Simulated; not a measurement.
Property card for Ba

Ba:
```cif
data_Ba
_chemical_formula_sum 'Ba1'
_space_group_name_H-M_alt 'P 1'
_space_group_IT_number 1
_cell_length_a 4.39172
_cell_length_b 4.39172
_cell_length_c 4.39172
_cell_angle_alpha 109.471
_cell_angle_beta 109.471
_cell_angle_gamma 109.471
loop_
_space_group_symop_operation_xyz
  'x, y, z'
loop_
_atom_site_label
_atom_site_type_symbol
_atom_site_fract_x
_atom_site_fract_y
_atom_site_fract_z
_atom_site_occupancy
Ba1 Ba 0.00000 0.00000 0.00000 1
```

Space group Im-3m (No. 229), bcc (W type); conventional cell a = b = c = 5.0711 Å, α = β = γ = 90.00°.

Method: plane-wave PAW r²SCAN. Geometry: relaxed at this level of theory. Other levels are named where they apply.

Cell and energy:

```json
{
 "volume_per_atom": "65.21 Å³",
 "density": "3.50 g/cm³"
}
```

Electronic structure:

```json
{
 "electronic_character": "metallic (no gap)",
 "Density of states at the Fermi level": "1.1 states/eV per atom (mean over ±0.08 eV)",
 "Gap with spin–orbit coupling": "none (metallic)"
}
```

Mechanics:

```json
{
  "Elastic constants (relaxed ions, GPa)": "C11 = 12.4, C12 = 6.3, C44 = 9.0",
  "mechanical_stability": "stable (all eigenvalues of C positive)",
  "hill_bulk_and_shear_moduli": "8.3 and 5.8 GPa",
  "Young's modulus": "14.2 GPa",
  "Poisson's ratio": "0.21",
  "debye_temperature_from_the_elastic_constants": "106 K"
}
```

Measured values beside these (the calculation is for a static lattice, so differences also hold thermal and zero-point effects unless the basis says static lattice):

| quantity | measured | r²SCAN | basis and source |
|---|---|---|---|
| a (Å) | 4.995 | 5.071 | static lattice; 0 K; as given in Gábor I. Csonka, John P. Perdew, Adrienn Ruzsinszky et al., Physical Review B (2009), arXiv:0903.4037 |

The cell was relaxed with r²SCAN under the symmetry of its start. As this level gives no gap, shear constants depend on the k-mesh and smearing (Fermi–Dirac, 0.1 eV here). Spin–orbit coupling is left out wherever it is not named.

Potentials: the earlier of the program's two PAW sets. The files were generated under PBE; for other functionals the program regenerates the frozen cores, and for LDA and PBEsol the local potential too.
